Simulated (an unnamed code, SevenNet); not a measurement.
## Ladder of methods for the enthalpy of formation of rock-salt ZrC

Reference value: -1.019 eV/atom (measured, 298 K, copied from a table, unchecked, not corrected to a static lattice; as tabulated in Wang et al. (2021), doi:10.1038/s41598-021-94550-5).

What do SevenNet-l3i5, LDA, PBE, PBEsol, PBE-D3(BJ), rVV10, r²SCAN, HSE06, PBE0 give, and how far is each from the reference?


| level (code) | value (eV/atom) | difference (eV/atom) |
|---|---|---|
| SevenNet-l3i5 (SevenNet) | -0.808 | +0.211 |
| LDA (unnamed code) | -0.937 | +0.082 |
| PBE (unnamed code) | -0.859 | +0.160 |
| PBEsol (unnamed code) | -0.923 | +0.096 |
| PBE-D3(BJ) (unnamed code) | -0.921 | +0.098 |
| rVV10 (unnamed code) | -0.832 | +0.187 |
| r²SCAN (unnamed code) | -1.009 | +0.010 |
| HSE06 (unnamed code) | -0.982 | +0.037 |
| PBE0 (unnamed code) | -0.983 | +0.036 |

Nearest, and too close to rank with a margin of 0.050 eV/atom (twice that across the reference) picked here for doubts on the reference and the settings, and for temperature and zero-point motion: r²SCAN (+0.010 eV/atom), PBE0 (+0.036 eV/atom), HSE06 (+0.037 eV/atom). Farthest off, and too close to rank by the same margin: SevenNet-l3i5 (+0.211 eV/atom), rVV10 (+0.187 eV/atom). Within 0.2 eV/atom: LDA, PBE, PBEsol, PBE-D3(BJ), rVV10, r²SCAN, HSE06, PBE0.

The reference has no zero-point or thermal correction, while the calculations are for a static lattice, so the differences are not the levels' errors alone.  HSE06 and PBE0: hybrids on metals are sensitive to the k mesh and can open a false gap. Each level is taken at its own relaxed cell. The unnamed code's density-functional and Hartree–Fock values are scalar-relativistic unless marked +SOC, with PAW data made under PBE.

Machine-learned potentials (SevenNet-l3i5) are trained on DFT data, which may include these solids.

Differences are worked out from the printed values.

The unnamed code is an electronic-structure program.
